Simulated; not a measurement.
AgI (wurtzite, P6_3mc), LDA (plane waves, PAW), all energies at zero smearing, with the estimated change up to a 700 eV cutoff added, with one set of potentials and settings (totals compare only within such a set). Cell of 4 atoms (2 Ag, 2 I): -29628.623 eV.

```
element                reference phase  E (eV/atom)
-------  -----------------------------  -----------
Ag       P6_3/mmc, 4 atoms in the cell   -7458.1511
I            Cmce, 4 atoms in the cell   -7355.8618
```

Formation energy per atom, worked out: (-29628.623 − 2×(-7458.1511) − 2×(-7355.8618))/4 = -0.149 eV/atom (-14 kJ per mol of atoms), at 0 K, without zero-point energy or fitted corrections.

Measured, for comparison: ΔH_f (eV/atom) -0.32 [room temperature; 298 K; as given in Amanda Wang, Ryan Kingsbury, Matthew McDermott et al., Scientific Reports (2021), doi:10.1038/s41598-021-94550-5] against -0.15. The calculation is for a static lattice.

The LDA relaxation kept the symmetry of its start; of distortions, only those at the zone centre were tested. The run is not spin-polarised. The references are the lowest solids computed at this level, not always the standard phases. Spin–orbit coupling is left out wherever it is not named.

Potentials: the later of the program's two PAW sets.
